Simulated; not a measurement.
With plane-wave PAW PBE, Sr in the fcc (Cu type) structure (Fm-3m) relaxes to a = 6.027 Å. Sr has 12 nearest neighbours from 4.26 Å (cuboctahedral).

Electronic character: metallic (no gap).

An equation-of-state fit gives a bulk modulus of 11.6 GPa. The relaxed-ion elastic constants in GPa are C11 = 15.2, C12 = 10.4, C44 = 11.3. The elastic constants imply a Debye temperature near 133 K.

Measured, for comparison: a (Å) 6.045 [static lattice; 0 K; as given in Gábor I. Csonka, John P. Perdew, Adrienn Ruzsinszky et al., Physical Review B (2009), arXiv:0903.4037] against 6.027; B₀ (GPa) 12.5 [static lattice; 0 K; as given in H. Levämäki, M. P. J. Punkkinen, K. Kokko et al., Physical Review B (2014), arXiv:1402.3671] against 11.6; C11 (GPa) 15.0 [temperature not stated; as given in Michael J. Mehl, Dimitrios A. Papaconstantopoulos, Physical review. B, Condensed matter (1996), arXiv:mtrl-th/9602003] against 15.2. The calculation is for a static lattice.

Symmetry was held in the PBE relaxation. As this level gives no gap, shear constants depend on the k-mesh and smearing (Fermi–Dirac, 0.1 eV here). Scalar-relativistic: spin–orbit coupling is off unless named, which matters more the heavier the elements.

Potentials: the later of the program's two PAW sets.
